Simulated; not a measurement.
Question: CdF2 (fluorite, Fm-3m) is relaxed with plane-wave PAW PBE. What lattice parameters of the conventional cell result?

Answer: a = 5.482 Å.

Question: Is it a metal or does it have a gap at this level?

Answer: A gap of 2.91 eV, indirect.

Measured, for comparison: gap (eV) 7.80 [indirect W–Γ; temperature not stated; as given in Giancarlo Cappellini, Jürgen Furthmüller, Emiliano Cadelano et al., Physical Review B (2013), arXiv:1302.2571] against 2.91 (2.91 with spin–orbit coupling). The calculation is for a static lattice.

The cell was relaxed with PBE under the symmetry of its start. Spin–orbit coupling is left out wherever it is not named.

Potentials: the earlier of the program's two PAW sets.
